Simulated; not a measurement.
Cu3Au (Cu3Au type, space group No. 221), the unnamed program at the PBEsol level (PAW), all energies at zero smearing, with the estimated change up to a 700 eV cutoff added, with one set of potentials and settings (totals compare only within such a set). Cell of 4 atoms (3 Cu, 1 Au): -32775.370 eV.

```
element             reference phase  E (eV/atom)
-------  --------------------------  -----------
Cu       Fm-3m, 1 atoms in the cell   -6588.7834
Au       Fm-3m, 1 atoms in the cell  -13008.8416
```

Formation energy per atom, worked out: (-32775.370 − 3×(-6588.7834) − 1×(-13008.8416))/4 = -0.044 eV/atom (-4 kJ per mol of atoms), at 0 K, without zero-point energy or fitted corrections.

Measured, for comparison: ΔH_f (eV/atom) -0.07 [room temperature; 320 K; as given in Niraj K. Nepal, Santosh Adhikari, Jefferson E. Bates et al., Physical review. B. (2019), arXiv:1905.09348] against -0.04. The calculation is for a static lattice.

Space group Pm-3m (Cu3Au type). The PBEsol relaxation kept the symmetry of its start. No spin polarisation was allowed. The references are the lowest solids computed at this level, not always the standard phases. Scalar-relativistic: spin–orbit coupling is off unless named, which matters more the heavier the elements.

Potentials: the earlier of the program's two PAW sets. The files were generated under PBE; for other functionals the program regenerates the frozen cores, and for LDA and PBEsol the local potential too.
